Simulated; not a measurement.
Ba: computed property card

Ba:
```cif
data_Ba
_chemical_formula_sum 'Ba1'
_space_group_name_H-M_alt 'P 1'
_space_group_IT_number 1
_cell_length_a 4.22274
_cell_length_b 4.22274
_cell_length_c 4.22274
_cell_angle_alpha 109.471
_cell_angle_beta 109.471
_cell_angle_gamma 109.471
loop_
_space_group_symop_operation_xyz
  'x, y, z'
loop_
_atom_site_label
_atom_site_type_symbol
_atom_site_fract_x
_atom_site_fract_y
_atom_site_fract_z
_atom_site_occupancy
Ba1 Ba 0.00000 0.00000 0.00000 1
```

Space group Im-3m (No. 229), bcc (W type); conventional cell a = b = c = 4.876 Å, α = β = γ = 90.00°.

Method: PBEsol in a plane-wave PAW code. Geometry: relaxed at this level of theory. Other levels are named where they apply.

**Cell and energy**

- Volume per atom: 57.96 Å³
- Density: 3.93 g/cm³

**Electronic structure**

Electronic character: metallic (no gap)
Density of states at the Fermi level: 1.2 states/eV per atom (mean over ±0.08 eV)
Gap with spin–orbit coupling: none (metallic)

**Mechanics**

- Bulk modulus (Birch–Murnaghan fit) = 9.0 GPa
- Pressure derivative B′ = 3.1
- Elastic constants (relaxed ions, GPa) = C11 = 12.7, C12 = 7.5, C44 = 11.2
- Mechanical stability = stable (all eigenvalues of C positive)
- Hill bulk and shear moduli = 9.2 and 6.3 GPa
- Young's modulus = 15.4 GPa
- Poisson's ratio = 0.22
- Debye temperature from the elastic constants = 108 K

Measured values beside these (the calculation is for a static lattice, so differences also hold thermal and zero-point effects unless the basis says static lattice):

```tsv
quantity	measured	PBEsol	basis and source
a (Å)	4.995	4.876	static lattice; 0 K; as given in Gábor I. Csonka, John P. Perdew, Adrienn Ruzsinszky et al., Physical Review B (2009), arXiv:0903.4037
B₀ (GPa)	9.3	9.0	static lattice; 0 K; corrected for temperature and zero-point phonon effects; as given in H. Levämäki, M. P. J. Punkkinen, K. Kokko et al., Physical Review B (2014), arXiv:1402.3671
```

Symmetry was held in the PBEsol relaxation. As this level gives no gap, shear constants depend on the k-mesh and smearing (Fermi–Dirac, 0.1 eV here). Scalar-relativistic: spin–orbit coupling is off unless named, which matters more the heavier the elements.

Potentials: the earlier of the program's two PAW sets. The files were generated under PBE; for other functionals the program regenerates the frozen cores, and for LDA and PBEsol the local potential too.
